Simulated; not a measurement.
# Property card for Fe

Fe:
```
Fe
1.0
   -1.43318     1.43318     1.43318
    1.43318    -1.43318     1.43318
    1.43318     1.43318    -1.43318
Fe
1
Direct
  0.00000   0.00000   0.00000
```
The run started spin-polarised and ended ferromagnetic.

Space group Im-3m (No. 229), bcc (W type); conventional cell a = 2.8664 Å, b = 2.8664 Å, c = 2.8664 Å, α = 90.00°, β = 90.00°, γ = 90.00°.

Method: plane-wave PAW r²SCAN. Structure relaxed to zero pressure with the same functional. Other levels are named where they apply.

Cell and energy:

* **Volume per atom**: 11.78 Å³
* **Density**: 7.88 g/cm³

Electronic structure:

- Electronic character: metallic (no gap)
- Density of states at the Fermi level: 0.73 states/eV per atom (mean over ±0.08 eV)

Magnetism:

- Magnetic order: ferromagnetic
- Net moment: 2.65 μB per atom

Mechanics:

Bulk modulus (Birch–Murnaghan fit): 176 GPa
Pressure derivative B′: 3.6
Elastic constants (relaxed ions, GPa): C11 = 220, C12 = 150, C44 = 99.6
Mechanical stability: stable (all eigenvalues of C positive)
Hill bulk and shear moduli: 173 and 65.3 GPa
Young's modulus: 174 GPa
Poisson's ratio: 0.33
Debye temperature from the elastic constants: 423 K

Measured values beside these (the calculation is for a static lattice, so differences also hold thermal and zero-point effects unless the basis says static lattice):

| quantity | measured | r²SCAN | basis and source |
|---|---|---|---|
| a (Å) | 2.853 | 2.866 | static lattice; 0 K; static lattice: zero-point anharmonic expansion removed; as given in Daniel Mejia-Rodriguez, S. B. Trickey, Physical review. B. (2018), arXiv:1807.09216 |
| B₀ (GPa) | 174 | 176 | static lattice; 0 K; corrected for temperature and zero-point phonon effects; as given in H. Levämäki, M. P. J. Punkkinen, K. Kokko et al., Physical Review B (2014), arXiv:1402.3671 |
| C11 (GPa) | 243 | 220 | 0 K or low temperature; 4 K; as given in Xianwei Sha, R. E. Cohen, Physical Review B (2006), arXiv:cond-mat/0612308 |
| C12 (GPa) | 138 | 150 | 0 K or low temperature; 4 K; as given in Xianwei Sha, R. E. Cohen, Physical Review B (2006), arXiv:cond-mat/0612308 |
| C44 (GPa) | 122 | 99.6 | 0 K or low temperature; 4 K; as given in Xianwei Sha, R. E. Cohen, Physical Review B (2006), arXiv:cond-mat/0612308 |

The r²SCAN relaxation kept the symmetry of its start. The final state is ferromagnetic, chosen from 4 collinear starts compared on coarse meshes (ties went to the first, and starts can fall back to one state), not a proven ground state. Textbook magnetic order: ferromagnetic. Other orbital occupations within this spin state were not tried. For itinerant 3d metals, meta-GGAs of the SCAN family and hybrids are commonly reported to give too large moments. As this level gives no gap, shear constants depend on the k-mesh and smearing (Fermi–Dirac, 0.1 eV here).

Potentials: the later of the program's two PAW sets.
